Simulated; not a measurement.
# AlO (doublet): correlated methods under varied settings

What do other methods and options give for AlO (doublet) at this geometry, and how long do they take?

The runs use an electronic-structure code, Gaussian basis; the settings change from run to run.

23 further runs of the same task are left out: 8 for a known fault of the program, 4 that didn't finish, 11 set aside as unsound or not needed.

## Step 1: The geometry

The geometry is a PBE0/def2-TZVP stationary point (not a proven minimum) of the parent state, kept for this charge and spin.

2 atoms, charge 0, spin multiplicity 2.

Atoms are counted from 1 here; the program's logs count them from 0.

Bond lengths: Al1–O2 1.784 Å.

## Step 2: CASSCF(5,6)/def2-SVPD

The input, in.yaml:

```yaml
crystal:
  periodic: [false, false, false]
  atoms:
    - {symbol: Al, position_ang: [0.000000, 0.000000, 0.000000]}
    - {symbol: O, position_ang: [0.000000, 0.000000, 1.784100]}
basis:
  gaussian: {orbitals: def2-SVPD}
magnetization: {spin_polarized: false, initial_magnetization: 1}
correlation: {active_space: {window: {electrons: 5, orbitals: 6}}}
```

Launch:

```sh
$ dft run in.yaml --threads 1 --pin off --events-out ev --progress --plain --max-ram 2393MiB
```

What it wrote:

```text
Functional definition: HF
  name "HF"
  cite "Fock, Z. Phys. 61, 126 (1930) doi:10.1007/BF01340294"
  parent pbe
  exchange = exact_x
  correlation = 0
433 factors; integrals over basis functions are off by at most 8.5e-4 eV
mean field evaluation 1: about -8607.2241 eV, gradient 5.1e1 eV
mean field evaluation 2: about -8607.2273 eV, gradient 5.1e1 eV
mean field evaluation 4: about -8614.0613 eV, gradient 6.0e0 eV
mean field evaluation 8: about -8614.2889 eV, gradient 1.5e0 eV
mean field evaluation 16: about -8614.9298 eV, gradient 1.9e-4 eV
mean field evaluation 32: about -8615.6211 eV, gradient 1.9e-6 eV
mean field evaluation 64: about -8607.3394 eV, gradient 1.1e1 eV
mean field evaluation 96: about -8611.0333 eV, gradient 8.8e0 eV
mean field evaluation 128: about -8615.5535 eV, gradient 3.7e0 eV
mean field evaluation 160: about -8614.9298 eV, gradient 9.1e-5 eV
mean field evaluation 192: about -8614.2283 eV, gradient 6.5e-1 eV
mean field evaluation 224: about -8613.6336 eV, gradient 5.5e0 eV
mean field evaluation 256: about -8614.3412 eV, gradient 1.4e0 eV
mean field evaluation 288: about -8614.2093 eV, gradient 1.4e0 eV
mean field -8615.62112138 eV, -316.6182363331 hartree, gradient 7.1e-6 eV, S^2 0.750000; 11 other end points of the search recorded, 0 dependent functions left out
reference -8615.62112138 eV, -316.6182363331 hartree; 11, 10 occupied and 36, 37 virtual orbitals, 433 factors
state -8617.49077962 eV, -316.6869450060 hartree
2 active orbitals were swapped for others, from the solution at -8616.89484316 eV, -316.6650447449 hartree to that at -8617.49077962 eV, -316.6869450060 hartree; typed "places" are swapped only where nearly empty or full, and so, without "given_window_search", are "orbital_numbers", "shells" and a window whose orbitals a file names under [Active]
Total energy: -8617.49077962 eV, -316.6869450060 hartree
```

Wall time 31 s (1 thread of Intel Xeon at 2.50GHz, shared host).

From the report: 300 determinants; active occupations 1.98, 1.97, 0.99, 0.03, 0.02, 0.01.

## Step 3: CASSCF(3,8)/cc-pVDZ

The input, in.yaml:

```yaml
crystal:
  periodic: [false, false, false]
  atoms:
    - {symbol: Al, position_ang: [0.000000, 0.000000, 0.000000]}
    - {symbol: O, position_ang: [0.000000, 0.000000, 1.784100]}
basis:
  gaussian: {orbitals: cc-pVDZ}
magnetization: {spin_polarized: false, initial_magnetization: 1}
correlation: {active_space: {window: {electrons: 3, orbitals: 8}}}
accuracy: high
output: {forces: true}
```

Launched as before.

What it wrote:

```text
Functional definition: HF
  name "HF"
  cite "Fock, Z. Phys. 61, 126 (1930) doi:10.1007/BF01340294"
  parent pbe
  exchange = exact_x
  correlation = 0
589 factors; integrals over basis functions are off by at most 2.6e-9 eV
mean field evaluation 1: about -8611.0624 eV, gradient 4.9e1 eV
mean field evaluation 2: about -8611.0837 eV, gradient 4.9e1 eV
mean field evaluation 4: about -8617.7992 eV, gradient 4.1e0 eV
mean field evaluation 8: about -8617.8155 eV, gradient 4.3e0 eV
mean field evaluation 16: about -8618.7337 eV, gradient 5.6e-4 eV
mean field evaluation 32: about -8619.3712 eV, gradient 5.2e-4 eV
mean field evaluation 64: about -8619.3712 eV, gradient 1.6e-8 eV
mean field evaluation 96: about -8617.9206 eV, gradient 1.9e0 eV
mean field evaluation 128: about -8619.2501 eV, gradient 1.2e0 eV
mean field evaluation 160: about -8618.7337 eV, gradient 6.9e-4 eV
mean field evaluation 192: about -8587.8700 eV, gradient 1.0e2 eV
mean field -8619.37116357 eV, -316.7560478416 hartree, gradient 4.5e-8 eV, S^2 0.750000; 11 other end points of the search recorded, 0 dependent functions left out
reference -8619.37116357 eV, -316.7560478416 hartree; 11, 10 occupied and 21, 22 virtual orbitals, 589 factors
state -8620.38206818 eV, -316.7931979008 hartree
the calculation of the forces begins
Total energy: -8620.38206818 eV, -316.7931979008 hartree
Atom 0 at     0.000000     0.000000     0.000000 Å, force     0.000000    -0.000000    -0.368492 eV/Å
Atom 1 at     0.000000     0.000000     1.784100 Å, force    -0.000000     0.000000     0.368492 eV/Å
Dipole moment:    -0.000000     0.000000    -0.352260 e Å
```

Run time: 18 s. Hardware: 1 thread of Intel Xeon at 2.50GHz, shared host.

From the report: 224 determinants; active occupations 1.88, 1.00, 0.06, 0.05, 0.01, 0.00, 0.00, 0.00.

## Step 4: CISDT/6-31G

The input, in.yaml:

```yaml
crystal:
  periodic: [false, false, false]
  atoms:
    - {symbol: Al, position_ang: [0.000000, 0.000000, 0.000000]}
    - {symbol: O, position_ang: [0.000000, 0.000000, 1.784100]}
basis:
  gaussian: {orbitals: 6-31G}
magnetization: {spin_polarized: false, initial_magnetization: 1}
hamiltonian: {pseudopotentials: {relativity: scalar}}
correlation: {active_space: {ras: {orbitals: [4, 1, 11], electrons: 9, max_holes: 3, max_particles: 3}, fixed_orbitals: true}}
```

Same command.

What it wrote:

```text
Functional definition: HF
  name "HF"
  cite "Fock, Z. Phys. 61, 126 (1930) doi:10.1007/BF01340294"
  parent pbe
  exchange = exact_x
  correlation = 0
213 factors; integrals over basis functions are off by at most 1.6e-4 eV
mean field evaluation 1: about -8621.5572 eV, gradient 4.9e1 eV
mean field evaluation 2: about -8621.5929 eV, gradient 4.9e1 eV
mean field evaluation 4: about -8628.5812 eV, gradient 3.8e0 eV
mean field evaluation 8: about -8628.4898 eV, gradient 7.4e0 eV
mean field evaluation 16: about -8629.6541 eV, gradient 7.4e-3 eV
mean field evaluation 32: about -8630.2563 eV, gradient 2.1e-4 eV
mean field evaluation 64: about -8618.3910 eV, gradient 3.8e1 eV
mean field evaluation 96: about -8629.6541 eV, gradient 1.5e-6 eV
mean field evaluation 128: about -8629.9309 eV, gradient 2.1e0 eV
mean field evaluation 160: about -8621.2641 eV, gradient 1.6e1 eV
mean field evaluation 192: about -8628.3980 eV, gradient 2.3e0 eV
mean field -8630.25627066 eV, -317.1560681491 hartree, gradient 7.0e-6 eV, S^2 0.750000; 11 other end points of the search recorded, 0 dependent functions left out
reference -8630.25627066 eV, -317.1560681491 hartree; 11, 10 occupied and 11, 12 virtual orbitals, 213 factors
state -8634.04833212 eV, -317.2954238371 hartree
Total energy: -8634.04833212 eV, -317.2954238371 hartree
Relativity: scalar
```

Wall time 4.1 s (1 thread of Intel Xeon at 2.50GHz, shared host).

From the report: 18,543 determinants.

## Step 5: MRCISD+Q(relaxed)(1,8)/6-31G

The input, in.yaml:

```yaml
crystal:
  periodic: [false, false, false]
  atoms:
    - {symbol: Al, position_ang: [0.000000, 0.000000, 0.000000]}
    - {symbol: O, position_ang: [0.000000, 0.000000, 1.784100]}
basis:
  gaussian: {orbitals: 6-31G, fitting: {mean_field: def2-universal-jkfit}, point_charges: [{charge: 0.50, position_ang: [4.666, 0.466, 0.771]}]}
magnetization: {spin_polarized: false, initial_magnetization: 1}
correlation: {method: fic_mrcisd_q_relaxed, electrons: outside_noble_gas, active_space: {window: {electrons: 1, orbitals: 8}, states: [{multiplicity: 2, weights: [0.5, 1, 0.5]}], root: 0}}
```

Launched as before.

What it wrote:

```text
Functional definition: HF
  name "HF"
  cite "Fock, Z. Phys. 61, 126 (1930) doi:10.1007/BF01340294"
  parent pbe
  exchange = exact_x
  correlation = 0
205 factors; integrals over basis functions are off by at most 3.0e-3 eV
mean field evaluation 1: about -8609.4941 eV, gradient 4.9e1 eV
mean field evaluation 2: about -8580.1315 eV, gradient 1.1e2 eV
mean field evaluation 4: about -8616.6484 eV, gradient 3.9e0 eV
mean field evaluation 8: about -8616.3354 eV, gradient 6.4e0 eV
mean field evaluation 16: about -8618.0790 eV, gradient 8.6e-5 eV
mean field evaluation 32: about -8618.1027 eV, gradient 4.7e-2 eV
mean field evaluation 64: about -8617.7265 eV, gradient 1.0e0 eV
mean field evaluation 96: about -8616.3650 eV, gradient 7.3e0 eV
mean field -8618.10307646 eV, -316.7094464999 hartree, gradient 2.8e-6 eV, S^2 0.750000; 11 other end points of the search recorded, 0 dependent functions left out
[... 1 line left out ...]
state -8616.46566949 eV, -316.6492729034 hartree
state -8612.50324227 eV, -316.5036563892 hartree
state -8612.36085233 eV, -316.4984236554 hartree
contracted CI cycle   1: correlation 0.00000000 eV, 0.0000000000 hartree, residual 1.83e1 eV
contracted CI cycle   2: correlation -4.37106905 eV, -0.1606338248 hartree, residual 4.49e0 eV
contracted CI cycle   3: correlation -4.88637555 eV, -0.1795709892 hartree, residual 1.82e0 eV
contracted CI cycle   4: correlation -4.96843410 eV, -0.1825865855 hartree, residual 7.77e-1 eV
contracted CI cycle   5: correlation -4.98800183 eV, -0.1833056863 hartree, residual 4.51e-1 eV
contracted CI cycle   6: correlation -4.99500460 eV, -0.1835630335 hartree, residual 2.43e-1 eV
contracted CI cycle   7: correlation -4.99666111 eV, -0.1836239089 hartree, residual 1.12e-1 eV
contracted CI cycle   8: correlation -4.99693959 eV, -0.1836341427 hartree, residual 4.09e-2 eV
contracted CI cycle   9: correlation -4.99698077 eV, -0.1836356561 hartree, residual 1.35e-2 eV
contracted CI cycle  10: correlation -4.99698552 eV, -0.1836358307 hartree, residual 4.72e-3 eV
contracted CI cycle  11: correlation -4.99698613 eV, -0.1836358533 hartree, residual 1.95e-3 eV
contracted CI cycle  12: correlation -4.99698624 eV, -0.1836358571 hartree, residual 7.15e-4 eV
contracted CI cycle  13: correlation -4.99698625 eV, -0.1836358576 hartree, residual 2.47e-4 eV
state -8616.46566949 eV, -316.6492729034 hartree; corrected -8622.36120476 eV, -316.8659298286 hartree
contracted CI cycle   1: correlation 0.00000000 eV, 0.0000000000 hartree, residual 1.74e1 eV
contracted CI cycle   2: correlation -3.98581089 eV, -0.1464758484 hartree, residual 4.35e0 eV
contracted CI cycle   3: correlation -4.24273682 eV, -0.1559177024 hartree, residual 5.95e0 eV
contracted CI cycle   4: correlation -3.69355967 eV, -0.1357358144 hartree, residual 6.41e0 eV
contracted CI cycle   5: correlation -3.78771376 eV, -0.1391959133 hartree, residual 5.03e0 eV
contracted CI cycle   6: correlation -3.62559406 eV, -0.1332381243 hartree, residual 6.12e0 eV
contracted CI cycle   7: correlation -3.97234959 eV, -0.1459811550 hartree, residual 5.25e0 eV
contracted CI cycle   8: correlation -3.82799510 eV, -0.1406762252 hartree, residual 4.79e0 eV
contracted CI cycle   9: correlation -4.23323902 eV, -0.1555686646 hartree, residual 6.03e0 eV
contracted CI cycle  10: correlation -3.55374765 eV, -0.1305978173 hartree, residual 6.97e0 eV
contracted CI cycle  11: correlation -3.67985199 eV, -0.1352320665 hartree, residual 5.36e0 eV
contracted CI cycle  12: correlation -3.48509571 eV, -0.1280749051 hartree, residual 6.24e0 eV
contracted CI cycle  13: correlation -3.87696702 eV, -0.1424759101 hartree, residual 5.50e0 eV
contracted CI cycle  14: correlation -4.60219975 eV, -0.1691277212 hartree, residual 2.77e0 eV
contracted CI cycle  15: correlation -4.81047852 eV, -0.1767818248 hartree, residual 1.31e0 eV
contracted CI cycle  16: correlation -4.91471334 eV, -0.1806123840 hartree, residual 2.04e0 eV
contracted CI cycle  17: correlation -4.70101945 eV, -0.1727592784 hartree, residual 2.73e0 eV
[... 166 lines left out ...]
contracted CI cycle 184: correlation -4.84902142 eV, -0.1781982502 hartree, residual 6.93e-5 eV
contracted CI cycle 185: correlation -4.84902142 eV, -0.1781982502 hartree, residual 3.52e-5 eV
state -8612.50324227 eV, -316.5036563892 hartree; corrected -8618.52489548 eV, -316.7249480629 hartree
contracted CI cycle   1: correlation -0.00000000 eV, -0.0000000000 hartree, residual 1.74e1 eV
contracted CI cycle   2: correlation -3.98984135 eV, -0.1466239654 hartree, residual 4.35e0 eV
contracted CI cycle   3: correlation -4.64106089 eV, -0.1705558418 hartree, residual 2.64e0 eV
contracted CI cycle   4: correlation -4.81055782 eV, -0.1767847390 hartree, residual 1.26e0 eV
contracted CI cycle   5: correlation -4.85118674 eV, -0.1782778244 hartree, residual 5.32e-1 eV
contracted CI cycle   6: correlation -4.85900510 eV, -0.1785651438 hartree, residual 2.77e-1 eV
contracted CI cycle   7: correlation -4.86483143 eV, -0.1787792577 hartree, residual 4.05e-1 eV
contracted CI cycle   8: correlation -4.81014497 eV, -0.1767695670 hartree, residual 1.83e0 eV
contracted CI cycle   9: correlation -4.84682697 eV, -0.1781176060 hartree, residual 3.22e-1 eV
contracted CI cycle  10: correlation -4.84962181 eV, -0.1782203143 hartree, residual 1.50e-1 eV
contracted CI cycle  11: correlation -4.85060697 eV, -0.1782565183 hartree, residual 9.97e-2 eV
contracted CI cycle  12: correlation -4.85111130 eV, -0.1782750520 hartree, residual 7.82e-2 eV
contracted CI cycle  13: correlation -4.85140712 eV, -0.1782859231 hartree, residual 6.27e-2 eV
contracted CI cycle  14: correlation -4.85159733 eV, -0.1782929134 hartree, residual 4.66e-2 eV
contracted CI cycle  15: correlation -4.85168815 eV, -0.1782962508 hartree, residual 4.39e-2 eV
contracted CI cycle  16: correlation -4.85174964 eV, -0.1782985108 hartree, residual 4.10e-2 eV
contracted CI cycle  17: correlation -4.85202367 eV, -0.1783085812 hartree, residual 1.27e-1 eV
contracted CI cycle  18: correlation -4.85144015 eV, -0.1782871372 hartree, residual 6.92e-2 eV
contracted CI cycle  19: correlation -4.85155085 eV, -0.1782912053 hartree, residual 2.60e-2 eV
contracted CI cycle  20: correlation -4.85158469 eV, -0.1782924489 hartree, residual 3.01e-2 eV
contracted CI cycle  21: correlation -4.85155111 eV, -0.1782912147 hartree, residual 2.70e-2 eV
contracted CI cycle  22: correlation -4.85156531 eV, -0.1782917368 hartree, residual 1.02e-2 eV
contracted CI cycle  23: correlation -4.85156839 eV, -0.1782918499 hartree, residual 7.19e-3 eV
contracted CI cycle  24: correlation -4.85156946 eV, -0.1782918892 hartree, residual 4.76e-3 eV
contracted CI cycle  25: correlation -4.85157030 eV, -0.1782919200 hartree, residual 2.64e-3 eV
contracted CI cycle  26: correlation -4.85157066 eV, -0.1782919333 hartree, residual 2.14e-3 eV
contracted CI cycle  27: correlation -4.85157130 eV, -0.1782919567 hartree, residual 5.29e-3 eV
contracted CI cycle  28: correlation -4.85156947 eV, -0.1782918894 hartree, residual 5.35e-3 eV
contracted CI cycle  29: correlation -4.85156998 eV, -0.1782919084 hartree, residual 1.60e-3 eV
contracted CI cycle  30: correlation -4.85157006 eV, -0.1782919113 hartree, residual 1.26e-3 eV
contracted CI cycle  31: correlation -4.85157009 eV, -0.1782919125 hartree, residual 7.67e-4 eV
contracted CI cycle  32: correlation -4.85156998 eV, -0.1782919084 hartree, residual 3.30e-3 eV
contracted CI cycle  33: correlation -4.85157008 eV, -0.1782919121 hartree, residual 5.70e-4 eV
contracted CI cycle  34: correlation -4.85157010 eV, -0.1782919126 hartree, residual 3.71e-4 eV
contracted CI cycle  35: correlation -4.85157010 eV, -0.1782919128 hartree, residual 2.99e-4 eV
contracted CI cycle  36: correlation -4.85157011 eV, -0.1782919130 hartree, residual 3.03e-4 eV
contracted CI cycle  37: correlation -4.85157011 eV, -0.1782919132 hartree, residual 2.64e-4 eV
contracted CI cycle  38: correlation -4.85157012 eV, -0.1782919133 hartree, residual 3.44e-4 eV
contracted CI cycle  39: correlation -4.85157013 eV, -0.1782919136 hartree, residual 6.90e-4 eV
contracted CI cycle  40: correlation -4.85157010 eV, -0.1782919127 hartree, residual 6.29e-4 eV
contracted CI cycle  41: correlation -4.85157011 eV, -0.1782919130 hartree, residual 2.08e-4 eV
contracted CI cycle  42: correlation -4.85157011 eV, -0.1782919130 hartree, residual 9.44e-5 eV
contracted CI cycle  43: correlation -4.85157011 eV, -0.1782919130 hartree, residual 3.74e-4 eV
contracted CI cycle  44: correlation -4.85157011 eV, -0.1782919130 hartree, residual 6.32e-5 eV
contracted CI cycle  45: correlation -4.85157011 eV, -0.1782919130 hartree, residual 3.31e-5 eV
state -8612.36085233 eV, -316.4984236554 hartree; corrected -8618.32758949 eV, -316.7176972015 hartree
WARN: 5 active orbitals are nearly empty or full. The corrections depend on them more than the energy does, and are more stable in an active space without them
Total energy: -8622.36120476 eV, -316.8659298286 hartree
```

Wall time 52 s (1 thread of Intel Xeon at 2.50GHz, shared host).

From the report: 8 determinants; active occupations (of the averaged states) 0.50, 0.25, 0.25, 0.00, 0.00, 0.00, 0.00, 0.00. The report marks this result as in doubt.

## Step 6: The runs in one table

 † marks a result that the program doubts.

| level | correlated | functions | energy (eV) | time |
| --- | --- | --- | --- | --- |
| CASSCF(5,6)/def2-SVPD |  | 47 | -8617.4908 | 31 s |
| CASSCF(3,8)/cc-pVDZ |  | 32 | -8620.3821 | 18 s |
| CISDT/6-31G (relativity set) | outside noble gas | 22 | -8634.0483 | 4.1 s |
| MRCISD+Q(relaxed)(1,8)/6-31G (lowest root of an average, beside a point charge) † | outside noble gas | 22 | -8622.3612 | 52 s |

## Step 7: Outcome

| quantity | value |
| --- | --- |
| runs | 4 |
| quickest | CISDT/6-31G (relativity set), 4.1 s |
| slowest | MRCISD+Q(relaxed)(1,8)/6-31G (lowest root of an average, beside a point charge) †, 52 s |

What this shows: Total energies in different bases, with other cores or another treatment of relativity can't be set against each other. MRCISD+Q(relaxed)(1,8)/6-31G (lowest root of an average, beside a point charge) † took 13 times as long as CISDT/6-31G (relativity set); the jobs differ in more than the method.
